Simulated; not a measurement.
# Property card for CuI

CuI:
```cif
data_CuI
_chemical_formula_sum 'I1 Cu1'
_space_group_name_H-M_alt 'P 1'
_space_group_IT_number 1
_cell_length_a 4.25883
_cell_length_b 4.25883
_cell_length_c 4.25883
_cell_angle_alpha 60.000
_cell_angle_beta 60.000
_cell_angle_gamma 60.000
loop_
_space_group_symop_operation_xyz
  'x, y, z'
loop_
_atom_site_label
_atom_site_type_symbol
_atom_site_fract_x
_atom_site_fract_y
_atom_site_fract_z
_atom_site_occupancy
I1 I 0.75000 0.75000 0.75000 1
Cu1 Cu 0.00000 0.00000 0.00000 1
```

Space group F-43m (No. 216), zinc blende; conventional cell a = 6.023 Å, b = 6.023 Å, c = 6.023 Å, α = 90.00°, β = 90.00°, γ = 90.00°.

Method: the unnamed program at the r²SCAN level (PAW). Geometry: relaxed at this level of theory. Other levels are named where they apply.

Cell and energy:

| Property | Result |
|---|---|
| Volume per atom | 27.31 Å³ |
| Density | 5.79 g/cm³ |
| Formation energy from the elements (no fitted shifts) | -0.19 eV/atom |

Electronic structure:

| Property | Value |
|---|---|
| Band gap | 1.67 eV (direct) |
| Valence-band maximum | at Γ |
| Conduction-band minimum | at Γ |
| Electron effective mass | 0.18 mₑ (isotropic) |
| Hole effective mass, band 1 of 3 at the edge | 0.71 along [100], 3.2 along [110], 1.5 along [111] (mₑ) |
| Hole effective mass, band 2 of 3 at the edge | 0.71 along [100], 0.71 along [110], 1.5 along [111] (mₑ) |
| Hole effective mass, band 3 of 3 at the edge | 0.29 along [100], 0.22 along [110], 0.20 along [111] (mₑ) |
| HSE06 gap on the r²SCAN cell | 2.67 eV |
| Gap with spin–orbit coupling | 1.52 eV |

Mechanics:

| Property | Value |
|---|---|
| Bulk modulus (Birch–Murnaghan fit) | 43.8 GPa |
| Pressure derivative B′ | 5.2 |

Charges:

| Property | Value |
|---|---|
| Bader charges | I -0.38, Cu +0.38 e |

Measured values beside these (the calculation is for a static lattice, so differences also hold thermal and zero-point effects unless the basis says static lattice):

| quantity | measured | r²SCAN | basis and source |
|---|---|---|---|
| gap (eV) | 3.12 | 1.67 (1.52 with spin–orbit coupling); HSE06 2.67 | temperature not stated; as given in arXiv:2211.14644 |
| a (Å) | 6.053 | 6.023 | temperature not stated; as given in arXiv:2305.18931 |
| B₀ (GPa) | 36.6 | 43.8 | temperature not stated; as given in Abhijith M. Gopakumar, M. K. Gupta, R. Mittal et al., Physical Chemistry Chemical Physics (2017), arXiv:1612.07068 |
| ΔH_f (eV/atom) | -0.35 | -0.19 | room temperature; 298 K; as given in Amanda Wang, Ryan Kingsbury, Matthew McDermott et al., Scientific Reports (2021), doi:10.1038/s41598-021-94550-5 |

The cell was relaxed with r²SCAN under the symmetry of its start. The run is not spin-polarised. The references are the lowest solids computed at this level, not always the standard phases. Scalar-relativistic: spin–orbit coupling is off unless named, which matters more the heavier the elements.

Potentials: the later of the program's two PAW sets.
